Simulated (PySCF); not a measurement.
# PH (SMILES [PH]) at UPBE0/cc-pVTZ

What is the vertical ionisation energy of PH at UPBE0/cc-pVTZ? 

The results are computed with PySCF 2.14.0.

6 further runs of the same task are left out: 6 set aside as unsound or not needed. Runs told in other sessions of the task aren't counted.

### Step 1. The molecule

The species is PH (2 atoms), meant as a triplet with charge 0. As SMILES, `[PH]`. Geometry: relaxed at GFN2-xTB.

Bond lengths: P1–H2 1.399 Å.

### Step 2. The energy at UPBE0/cc-pVTZ

File run.py:

```python
from pyscf import gto, dft

mol = gto.M(
    atom='''
P      0.000000     0.000000     0.000000
H      0.000000     0.000000     1.399070
''',
    spin=2,
    verbose=4,
    max_memory=1860,
    basis='cc-pvtz',
    charge=0,
)

calc0 = dft.UKS(mol, xc='pbe0')
calc0.grids.level = 5
calc0.conv_tol = 1e-10
calc0.kernel()
if not calc0.converged:
    calc0 = calc0.newton().run(calc0.mo_coeff, calc0.mo_occ)

e_final = calc0.e_tot
print('E = %.10f Eh' % e_final)
```

On the command line:

```
$ OMP_NUM_THREADS=1 python run.py
```

What it wrote:

```text
PySCF version 2.14.0

[INPUT] num. atoms = 2
[INPUT] num. electrons = 16
[INPUT] charge = 0
[INPUT] spin (= nelec alpha-beta = 2S) = 2
[INPUT] symmetry False subgroup None
[INPUT] Mole.unit = angstrom
[INPUT] Symbol           X                Y                Z      unit          X                Y                Z       unit  Magmom
[INPUT]  1 P      0.000000000000   0.000000000000   0.000000000000 AA    0.000000000000   0.000000000000   0.000000000000 Bohr   0.0
[INPUT]  2 H      0.000000000000   0.000000000000   1.399070000000 AA    0.000000000000   0.000000000000   2.643859129095 Bohr   0.0

nuclear repulsion = 5.67352467267542
number of shells = 15
number of NR pGTOs = 75
number of NR cGTOs = 48
basis = cc-pvtz
ecp = {}

******** <class 'pyscf.dft.uks.UKS'> ********
method = UKS
initial guess = minao
damping factor = 0
level_shift factor = 0
DIIS = <class 'pyscf.scf.diis.CDIIS'>
diis_start_cycle = 1
diis_space = 8
diis_damp = 0
SCF conv_tol = 1e-10
SCF conv_tol_grad = None
SCF max_cycles = 50
direct_scf = True
direct_scf_tol = 1e-13
number electrons alpha = 9  beta = 7
XC library pyscf.dft.libxc version 7.0.0
    S. Lehtola, C. Steigemann, M. J.T. Oliveira, and M. A.L. Marques.,  SoftwareX 7, 1–5 (2018)
XC functionals = pbe0
radial grids:
    Treutler-Ahlrichs [JCP 102, 346 (1995); DOI:10.1063/1.469408] (M4) radial grids

becke partition: Becke, JCP 88, 2547 (1988); DOI:10.1063/1.454033
pruning grids: <function nwchem_prune>
grids dens level: 5
symmetrized grids: False
atomic radii adjust function: <function treutler_atomic_radii_adjust>
small_rho_cutoff = 0
Set gradient conv threshold to 1e-05
tot grids = 67128
init E= -341.607894908261
[... the frontier-level lines of each cycle are left out ...]


cycle= 1 E= -341.753624766721  delta_E= -0.146  |g|= 0.0781  |ddm|= 0.715
cycle= 2 E= -341.757787854211  delta_E= -0.00416  |g|= 0.0295  |ddm|= 0.114
cycle= 3 E= -341.758227691097  delta_E= -0.00044  |g|= 0.00784  |ddm|= 0.0278
cycle= 4 E= -341.758292821322  delta_E= -6.51e-05  |g|= 0.00131  |ddm|= 0.0123
cycle= 5 E= -341.758294987239  delta_E= -2.17e-06  |g|= 0.000562  |ddm|= 0.00259
cycle= 6 E= -341.758295312071  delta_E= -3.25e-07  |g|= 0.000129  |ddm|= 0.000893
cycle= 7 E= -341.758295345475  delta_E= -3.34e-08  |g|= 4.43e-05  |ddm|= 0.000301
cycle= 8 E= -341.758295350422  delta_E= -4.95e-09  |g|= 9.21e-06  |ddm|= 0.000143
cycle= 9 E= -341.758295350556  delta_E= -1.34e-10  |g|= 8.37e-07  |ddm|= 2.31e-05
cycle= 10 E= -341.758295350557  delta_E= -5.68e-13  |g|= 1.46e-07  |ddm|= 1.48e-06
Extra cycle  E= -341.758295350557  delta_E= 1.14e-13  |g|= 4.74e-08  |ddm|= 2.58e-07
converged SCF energy = -341.758295350557  <S^2> = 2.0089725  2S+1 = 3.0059757
E = -341.7582953506 Eh
```

Run time: 3.6 s. Hardware: 1 thread of Arm Neoverse V1, shared host; peak memory 0.25 GiB.

### Step 3. The doublet cation, same level

File calc.py:

```python
from pyscf import gto, dft

mol = gto.M(
    atom=[
    ('P', (0.000000, 0.000000, 0.000000)),
    ('H', (0.000000, 0.000000, 1.399070)),
],
    spin=1,
    charge=1,
    max_memory=1860,
    verbose=3,
    basis='cc-pvtz',
)

mf = dft.UKS(mol, xc='pbe0')
mf.conv_tol = 1e-10
mf.grids.level = 5
mf.kernel()
if not mf.converged:
    mf = mf.newton().run(mf.mo_coeff, mf.mo_occ)

e_final = mf.e_tot
print('E = %.10f Eh' % e_final)
```

On the command line:

```
$ OMP_NUM_THREADS=1 python calc.py
```

What it wrote:

```text
WARN: HOMO -0.203739710819346 >= LUMO -0.203739710819347

converged SCF energy = -341.380150972047  <S^2> = 0.75606566  2S+1 = 2.0060565
E = -341.3801509720 Eh
```

It took 3.6 s on 1 thread of Arm Neoverse V1, shared host; peak memory 0.25 GiB.

### Step 4. Outcome

At UPBE0/cc-pVTZ:

```
                                          quantity          value
                          triplet PH: total energy  -341.75830 Eh
                         triplet PH: dipole moment         0.54 D
    triplet PH: HOMO energy (highest over α and β)       -7.38 eV
     triplet PH: LUMO energy (lowest over α and β)       -2.80 eV
                                  triplet PH: ⟨S²⟩          2.009
                      doublet cation: total energy  -341.38015 Eh
doublet cation: HOMO energy (highest over α and β)      -15.96 eV
 doublet cation: LUMO energy (lowest over α and β)      -13.12 eV
                              doublet cation: ⟨S²⟩          0.756
vertical ionisation energy (to the doublet cation)      10.290 eV
```

The vertical ionisation energy comes to 10.29 eV (993 kJ/mol).
